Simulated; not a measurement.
We consider diamond-structure Ge, described by r²SCAN0 (plane waves, PAW).

Numerical settings: plane-wave cutoff 500 eV, 12×12×12 k mesh, Fermi–Dirac smearing 0.05 eV, scalar-relativistic PAW data made under PBE.

The cell is the one relaxed with r²SCAN: a = b = c = 5.675 Å, α = β = γ = 90.00°.

Task: Predict the band gap.

Result: 
- band gap = 1.41 eV (on the SCF k mesh)

Measured, for comparison: band gap 0.79 eV (measured zero-point renormalisation of 52 meV added back; as tabulated in Miglio et al. (2020), arXiv:2011.12765).

Note: cell and atoms aren't relaxed at this level (pressure -1.5 GPa).

Spin–orbit coupling is not included.

Computed values are for the static lattice.

Cost on a shared machine: very roughly 7 core-minutes.

The program is an electronic-structure code.
